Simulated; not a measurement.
In the unnamed program at the PBEsol level (PAW), Fe in the bcc (W type) structure (Im-3m) relaxes to a = 2.786 Å.

Electronic character: metallic (no gap). The magnetic state found is ferromagnetic.

The bulk modulus is 2240 kbar. The relaxed-ion elastic constants in GPa are C11 = 325, C12 = 176, C44 = 137. The elastic constants imply a Debye temperature near 531 K.

Measured, for comparison: a (Å) 2.853 [static lattice; 0 K; as given in Daniel Mejia-Rodriguez, S. B. Trickey, Physical review. B. (2018), arXiv:1807.09216] against 2.786; B₀ (GPa) 174 [static lattice; 0 K; as given in H. Levämäki, M. P. J. Punkkinen, K. Kokko et al., Physical Review B (2014), arXiv:1402.3671] against 224; C11 (GPa) 243 [0 K or low temperature; 4 K; as given in Xianwei Sha, R. E. Cohen, Physical Review B (2006), arXiv:cond-mat/0612308] against 325. The calculation is for a static lattice.

The cell was relaxed with PBEsol under the symmetry of its start. The final state is ferromagnetic, chosen from 3 collinear starts compared on coarse meshes (ties went to the first, and starts can fall back to one state), not a proven ground state. Textbook magnetic order: ferromagnetic. As this level gives no gap, shear constants depend on the k-mesh and smearing (Fermi–Dirac, 0.1 eV here). On the denser mesh and wider smearing of the elastic run this cell carries a stress of 0.4 GPa.

Potentials: the later of the program's two PAW sets.
